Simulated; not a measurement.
InSb (zinc blende): measured values beside static-lattice DFT from the program (plane waves, PAW), each functional on its own relaxed cell.

Basis and source of the measured values:
- a, V: static lattice; 0 K; static lattice: zero-point anharmonic expansion removed; as given in Daniel Mejia-Rodriguez, S. B. Trickey, Physical review. B. (2018), arXiv:1807.09216
- gap: E0, Γ; static lattice; as given in arXiv:2302.06325
- ΔH_f: room temperature; 298 K; as given in Yubo Zhang, Daniil A. Kitchaev, Julia Yang et al., npj Computational Materials (2018), doi:10.1038/s41524-018-0065-z

```
quantity        measured    PBE  r²SCAN
--------------  --------  -----  ------
a (Å)              6.468  6.635     [?]
V (Å³/atom)        33.82  36.52     [?]
gap (eV)            0.26   0.00     [?]
ΔH_f (eV/atom)     -0.16  -0.13     [?]
```

**Question.** Complete the blanks.

**Answer.** 
- a (Å), r²SCAN: 6.557
- V (Å³/atom), r²SCAN: 35.25
- gap (eV), r²SCAN: 0.00
- ΔH_f (eV/atom), r²SCAN: -0.25

Errors where the measurement is reduced to the static lattice: a: PBE 2.6 %, r²SCAN 1.4 %; V: PBE 8.0 %, r²SCAN 4.2 %; gap: PBE -100.0 %, r²SCAN -100.0 %.

Where the basis is not the static lattice, differences also hold thermal and zero-point effects, which the calculations leave out.

All cells were relaxed under the symmetry of their starts (and spin orders); stability against distortions was not tested throughout. Scalar-relativistic: spin–orbit coupling is off unless named, which matters more the heavier the elements.

Potentials: the earlier of the program's two PAW sets. The files were generated under PBE; for other functionals the program regenerates the frozen cores, and for LDA and PBEsol the local potential too.

The program is a plane-wave DFT code.

Formation energies count from the lowest solids of the elements computed at the same level, not from gases.
